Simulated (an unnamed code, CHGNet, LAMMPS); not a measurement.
# Surface energy (computed: mean of the (100), (110) and (111) faces) of fcc Pt: levels of theory against measurement

Reference value: 2.49 J/m² (measured, 0 K, liquid surface tension extrapolated to 0 K by a phenomenological method; average over faces; as tabulated in Patra et al. (2017), arXiv:1702.08515).

```csv
level (code),value (J/m²)
EAM u3 (LAMMPS),1.62
CHGNet 0.3.0,1.24
LDA (unnamed code),[?]
PBE (unnamed code),1.75
r²SCAN (unnamed code),1.96
```

### Question
Fill in the missing entries.

### Answer

- LDA (unnamed code), value (J/m²): 2.32

Differences against the reference: EAM u3 -35 %, CHGNet 0.3.0 -50 %, LDA -6.8 %, PBE -30 %, r²SCAN -21 %.

Of the ranked levels LDA (-6.8 %) comes nearest. Farthest off among them: CHGNet 0.3.0 (-50 %). All 5 levels lie below the reference.

Density-functional levels without +SOC have no spin–orbit coupling. Computed faces are unreconstructed. Each level is taken at its own relaxed cell. The unnamed code's density-functional and Hartree–Fock values are scalar-relativistic unless marked +SOC, with PAW data made under PBE.

Empirical potentials (EAM u3) are fitted to chosen data: where that held the value shown, agreement is built in, and what lay outside the fit can be far off. The machine-learned potential CHGNet 0.3.0 is trained on DFT data for bulk crystals, so surfaces test it outside that data.

Differences are worked out from the printed values.
